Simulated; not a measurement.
RbBr (rock salt, Fm-3m), LDA in a plane-wave PAW code, all energies at zero smearing, with the estimated change up to a 700 eV cutoff added, with one set of potentials and settings (totals compare only within such a set). Cell of 2 atoms (1 Rb, 1 Br): -5868.129 eV.

```csv
element,reference phase,E (eV/atom)
Rb,"Im-3m, 1 atoms in the cell",-3170.7586
Br,"Cmce, 4 atoms in the cell",-2693.8442
```

Formation energy per atom, worked out: (-5868.129 − 1×(-3170.7586) − 1×(-2693.8442))/2 = -1.763 eV/atom (-170 kJ per mol of atoms), at 0 K, without zero-point energy or fitted corrections.

Measured, for comparison: ΔH_f (eV/atom) -2.04 [room temperature; 298 K; as given in Amanda Wang, Ryan Kingsbury, Matthew McDermott et al., Scientific Reports (2021), doi:10.1038/s41598-021-94550-5] against -1.76. The calculation is for a static lattice.

The cell was relaxed with LDA under the symmetry of its start; phonons on a q-mesh show no instability. The references are the lowest solids computed at this level, not always the standard phases.

Potentials: the later of the program's two PAW sets.
